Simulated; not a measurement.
# BH3F (doublet): one geometry, many settings at distance B1–H4 along a hydrogen transfer = 1.472 Å

What do other methods and options give for BH3F (doublet) at this geometry, and how long do they take?

Computed with an electronic-structure code, Gaussian basis. Level: the settings change from run to run.

14 further runs of the same task are left out: 9 for a known fault of the program, 4 that didn't finish, 1 set aside as unsound or not needed.

### Step 1. The system

The geometry derives from fragments relaxed apart (PBE0/def2-TZVP) and kept rigid, so it is no stationary point. A hydrogen atom is moved between rigid fragments.

5 atoms, charge 0, spin multiplicity 2.

Atoms are counted from 1 here; the program's logs count them from 0.

Bond lengths: B1–H2 1.193 Å, B1–H3 1.193 Å, H4–F5 0.946 Å. Angles: H2–B1–H3 120.0°.

### Step 2. CISDT/STO-3G

Contents of in.yaml:

```yaml
crystal:
  periodic: [false, false, false]
  atoms:
    - {symbol: B, position_ang: [-1.407686, 0.000000, 0.000000]}
    - {symbol: H, position_ang: [-2.004420, 1.033571, 0.000000]}
    - {symbol: H, position_ang: [-2.004420, -1.033571, 0.000000]}
    - {symbol: H, position_ang: [0.064314, 0.000000, 0.000000]}
    - {symbol: F, position_ang: [1.010314, 0.000000, 0.000000]}
basis:
  gaussian: {orbitals: STO-3G}
magnetization: {spin_polarized: false, initial_magnetization: 1}
hamiltonian: {pseudopotentials: {relativity: scalar}}
correlation: {active_space: {ras: {orbitals: [6, 1, 4], electrons: 13, max_holes: 3, max_particles: 3}, fixed_orbitals: true}}
scf: {lower_state_search: light}
output: {forces: true}
```

On the command line:

```bash
$ dft run in.yaml --threads 1 --pin off --events-out ev --progress --plain --max-ram 2393MiB
```

What it wrote:

```text
Functional definition: HF
  name "HF"
  cite "Fock, Z. Phys. 61, 126 (1930) doi:10.1007/BF01340294"
  parent pbe
  exchange = exact_x
  correlation = 0
170 factors; integrals over basis functions are off by at most 3.1e-5 eV
mean field evaluation 1: about -3372.5534 eV, gradient 1.9e1 eV
mean field evaluation 2: about -3372.5922 eV, gradient 1.9e1 eV
mean field evaluation 4: about -3374.9812 eV, gradient 1.2e0 eV
mean field evaluation 8: about -3374.9907 eV, gradient 2.2e-3 eV
mean field -3374.99071783 eV, -124.0286212293 hartree, gradient 2.3e-6 eV, S^2 0.750000; 0 other end points of the search recorded, 0 dependent functions left out
reference -3374.99071783 eV, -124.0286212293 hartree; 9, 8 occupied and 4, 5 virtual orbitals, 170 factors
state -3376.90742066 eV, -124.0990587591 hartree
the calculation of the forces begins
Total energy: -3376.90742066 eV, -124.0990587591 hartree
Relativity: scalar
Atom 0 at    -1.407686     0.000000     0.000000 Å, force    -2.272280    -0.000000    -0.000000 eV/Å
Atom 1 at    -2.004420     1.033571     0.000000 Å, force     0.268771    -0.139190     0.000000 eV/Å
Atom 2 at    -2.004420    -1.033571     0.000000 Å, force     0.268771     0.139190    -0.000000 eV/Å
Atom 3 at     0.064314     0.000000     0.000000 Å, force    -4.990674     0.000000     0.000000 eV/Å
Atom 4 at     1.010314     0.000000     0.000000 Å, force     6.725412    -0.000000    -0.000000 eV/Å
Dipole moment:    -0.232191     0.000000    -0.000000 e Å
```

It took 0.48 s on 1 thread of Arm Neoverse V2, shared host.

From the report: 3,192 determinants.

### Step 3. CCSD on UHF/6-31G*

Contents of in.yaml:

```yaml
crystal:
  periodic: [false, false, false]
  atoms:
    - {symbol: B, position_ang: [-1.407686, 0.000000, 0.000000]}
    - {symbol: H, position_ang: [-2.004420, 1.033571, 0.000000]}
    - {symbol: H, position_ang: [-2.004420, -1.033571, 0.000000]}
    - {symbol: H, position_ang: [0.064314, 0.000000, 0.000000]}
    - {symbol: F, position_ang: [1.010314, 0.000000, 0.000000]}
basis:
  gaussian: {orbitals: "6-31G*"}
magnetization: {spin_polarized: true, initial_magnetization: 1}
correlation: {method: ccsd, electrons: outside_noble_gas}
scf: {omitted_lower_state_checks: [cluster_reference]}
```

The command is unchanged.

What it wrote (excerpt; [...] marks lines left out):

```text
Functional definition: HF
  name "HF"
  cite "Fock, Z. Phys. 61, 126 (1930) doi:10.1007/BF01340294"
  parent pbe
[...]
360 factors; integrals over basis functions are off by at most 6.3e-4 eV
[...]
mean field -3421.26430918 eV, -125.7291443460 hartree, gradient 5.0e-6 eV, S^2 0.758790; 0 other end points of the search recorded, 0 dependent functions left out
2 core orbitals not correlated: weight in the atoms' cores, before any rotation towards them, 1.000 or more for the frozen orbitals, at most 0.000 for the correlated occupied ones
reference -3421.26430918 eV, -125.7291443460 hartree; 7, 6 occupied and 27, 28 virtual orbitals, 360 factors
second order -6.57611568 eV of doubles, -0.00000000 eV of singles
cycle   1  -6.88128193 eV  change   -3.1e-1 eV  update   5.9e-2
[...]
cycle  10  -7.12478695 eV  change   -1.4e-6 eV  update   1.0e-5
Total energy: -3428.38909612 eV, -125.9909754369 hartree
Checks for a lower state left out: cluster_reference
```

It took 0.36 s on 1 thread of Arm Neoverse V2, shared host.

From the report: ⟨S²⟩ of the determinant 0.759 (pure doublet: 0.75); correlation -7.1248 eV; T1 0.011; largest double amplitude 0.04.

### Step 4. NEVPT4(SD)(9,7)/STO-3G

Edit in.yaml of step 3 so:

```diff
@@ -9,5 +9,5 @@
 basis:
-  gaussian: {orbitals: "6-31G*"}
-magnetization: {spin_polarized: true, initial_magnetization: 1}
-correlation: {method: ccsd, electrons: outside_noble_gas}
-scf: {omitted_lower_state_checks: [cluster_reference]}
+  gaussian: {orbitals: STO-3G}
+magnetization: {spin_polarized: false, initial_magnetization: 1}
+correlation: {method: fic_nevpt4_sd, electrons: all, active_space: {window: {electrons: 9, orbitals: 7}}}
+scf: {lower_state_search: off}
```

The command is unchanged.

What it wrote (excerpt; [...] marks lines left out):

```text
Functional definition: HF
  name "HF"
  cite "Fock, Z. Phys. 61, 126 (1930) doi:10.1007/BF01340294"
  parent pbe
[...]
170 factors; integrals over basis functions are off by at most 3.1e-5 eV
[...]
mean field -3373.06755531 eV, -123.9579463105 hartree, gradient 2.3e-6 eV, S^2 0.750000; 0 other end points of the search recorded, 0 dependent functions left out
reference -3373.06755531 eV, -123.9579463105 hartree; 9, 8 occupied and 4, 5 virtual orbitals, 170 factors
state -3374.35800587 eV, -124.0053694936 hartree
state -3374.35800587 eV, -124.0053694936 hartree; corrected -3374.95375734 eV, -124.0272629566 hartree
Total energy: -3374.95375734 eV, -124.0272629566 hartree
Checks for a lower state left out: stability, starts, cluster_reference, orbital_swaps, neighbouring_geometries, increment
```

It took 1.5 s on 1 thread of Arm Neoverse V2, shared host.

From the report: 735 determinants; active occupations 2.00, 2.00, 1.98, 1.97, 1.00, 0.03, 0.02.

### Step 5. HF/cc-pVDZ

Edit in.yaml of step 4 so:

```diff
@@ -9,5 +9,6 @@
 basis:
-  gaussian: {orbitals: STO-3G}
-magnetization: {spin_polarized: false, initial_magnetization: 1}
-correlation: {method: fic_nevpt4_sd, electrons: all, active_space: {window: {electrons: 9, orbitals: 7}}}
-scf: {lower_state_search: off}
+  gaussian: {orbitals: cc-pVDZ}
+magnetization: {spin_polarized: true, initial_magnetization: 1}
+hamiltonian: {xc: hf}
+accuracy: high
+output: {orbitals: {seedname: orbitals}}
```

Same command.

What it wrote:

```text
Functional definition: HF
  name "HF"
  cite "Fock, Z. Phys. 61, 126 (1930) doi:10.1007/BF01340294"
  parent pbe
  exchange = exact_x
  correlation = 0
864 factors; integrals over basis functions are off by at most 3.5e-9 eV
mean field evaluation 1: about -3419.9364 eV, gradient 1.9e1 eV
mean field evaluation 2: about -3419.9583 eV, gradient 1.9e1 eV
mean field evaluation 4: about -3421.7281 eV, gradient 2.1e0 eV
mean field evaluation 8: about -3421.7945 eV, gradient 2.7e-1 eV
mean field evaluation 16: about -3421.7961 eV, gradient 1.7e-7 eV
mean field -3421.79612323 eV, -125.7486881518 hartree, gradient 9.4e-9 eV, S^2 0.758716; 0 other end points of the search recorded, 0 dependent functions left out
reference -3421.79612323 eV, -125.7486881518 hartree; 9, 8 occupied and 34, 35 virtual orbitals, 864 factors
Total energy: -3421.79612323 eV, -125.7486881518 hartree
```

Wall time 0.3 s (1 thread of Arm Neoverse V2, shared host).

From the report: ⟨S²⟩ of the determinant 0.759 (pure doublet: 0.75).

### Step 6. All runs side by side

Where basis and cores are those of an earlier UCCSDT(Q)/cc-pVDZ run (-3430.1635 eV), and the state is the same kind, the miss against it is given.

| level | correlated | functions | energy (eV) | from UCCSDT(Q) (meV) | time |
| --- | --- | --- | --- | --- | --- |
| CISDT/STO-3G (relativity set) | outside noble gas | 13 | -3376.9074 |  | 0.48 s |
| CCSD on UHF/6-31G* | outside noble gas | 36 | -3428.3891 |  | 0.36 s |
| NEVPT4(SD)(9,7)/STO-3G | all | 13 | -3374.9538 |  | 1.5 s |
| HF/cc-pVDZ |  | 43 | -3421.7961 | 8367.4 | 0.3 s |

### Step 7. What came out

| quantity | value |
| --- | --- |
| runs | 4 |
| quickest | HF/cc-pVDZ, 0.3 s |
| slowest | NEVPT4(SD)(9,7)/STO-3G, 1.5 s |

What this shows: Total energies in different bases, with other cores or another treatment of relativity can't be set against each other. NEVPT4(SD)(9,7)/STO-3G took 5 times as long as HF/cc-pVDZ; the jobs differ in more than the method. Hartree-Fock, CASSCF and CASCI lack dynamic correlation by design.
